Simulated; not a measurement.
Problem. CaF2 (fluorite, Fm-3m) is relaxed with PBEsol in a plane-wave PAW code. What lattice parameters of the conventional cell result?

Solution. a = 5.421 Å.

Problem. Is it a metal or does it have a gap at this level?

Solution. A gap of 7.25 eV, indirect.

Measured, for comparison: gap (eV) 11.80 [indirect; temperature not stated; as given in E. Cadelano, G. Cappellini, The European Physical Journal B (2011), arXiv:1107.5962] against 7.25; a (Å) 5.466 [temperature not stated; as given in M. Råsander, M. A. Moram, The Journal of Chemical Physics (2015), arXiv:1505.02379] against 5.421. The calculation is for a static lattice.

The cell was relaxed with PBEsol under the symmetry of its start.

Potentials: the later of the program's two PAW sets.
